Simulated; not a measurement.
# CoSi2, first-principles data

CoSi$_{2}$:
```yaml
crystal:
  lattice:
    - [0.00000, 2.65631, 2.65631]
    - [2.65631, 0.00000, 2.65631]
    - [2.65631, 2.65631, 0.00000]
  atoms:
    - { symbol: Co, position: [0.00000, 0.00000, 0.00000] }
    - { symbol: Si, position: [0.75000, 0.75000, 0.75000] }
    - { symbol: Si, position: [0.25000, 0.25000, 0.25000] }
```

Space group Fm-3m (No. 225), fluorite or antifluorite type; conventional cell a = b = c = 5.3126 Å, α = β = γ = 90.00°.

Method: DFT-PBEsol with PAW potentials. Structure relaxed to zero pressure with the same functional. Other levels are named where they apply.

### Cell and energy

```
Item                                                          Result
-----------------------------------------------------  -------------
Volume per atom                                             12.50 Å³
Density                                                   5.10 g/cm³
Formation energy from the elements (no fitted shifts)  -0.58 eV/atom
```

### Electronic structure

```
Item                                                                         Value
------------------------------------  --------------------------------------------
Electronic character                                             metallic (no gap)
Density of states at the Fermi level  0.34 states/eV per atom (mean over ±0.08 eV)
```

### Mechanics

```
Quantity                                                                      Result
--------------------------------------------  --------------------------------------
Bulk modulus (Birch–Murnaghan fit)                                           194 GPa
Pressure derivative B′                                                           4.5
Elastic constants (relaxed ions, GPa)               C11 = 262, C12 = 161, C44 = 95.3
Mechanical stability                          stable (all eigenvalues of C positive)
Hill bulk and shear moduli                                          195 and 74.0 GPa
Young's modulus                                                              197 GPa
Poisson's ratio                                                                 0.33
Debye temperature from the elastic constants                                   548 K
```

### Phonons

```
Property                                       Result
-----------------------------  ----------------------
Highest zone-centre frequency                42.5 meV
Zone-centre stability          no imaginary mode at Γ
```

Measured values beside these (the calculation is for a static lattice, so differences also hold thermal and zero-point effects unless the basis says static lattice):

| quantity | measured | PBEsol | basis and source |
|---|---|---|---|
| a (Å) | 5.365 | 5.313 | room temperature; as given in Ganesh Hegde, R. Chris Bowen, Applied Physics Letters (2014), arXiv:1405.1317 |
| ΔH_f (eV/atom) | -0.36 | -0.58 | room temperature; 298 K; as given in Amanda Wang, Ryan Kingsbury, Matthew McDermott et al., Scientific Reports (2021), doi:10.1038/s41598-021-94550-5 |

The PBEsol relaxation kept the symmetry of its start. The run is not spin-polarised. As this level gives no gap, shear constants depend on the k-mesh and smearing (Fermi–Dirac, 0.1 eV here). As this level gives no gap, phonon frequencies hold no LO–TO term and depend on the k-mesh and smearing (Fermi–Dirac, 0.1 eV here). The references are the lowest solids computed at this level, not always the standard phases.

Potentials: the earlier of the program's two PAW sets. The files were generated under PBE; for other functionals the program regenerates the frozen cores, and for LDA and PBEsol the local potential too.
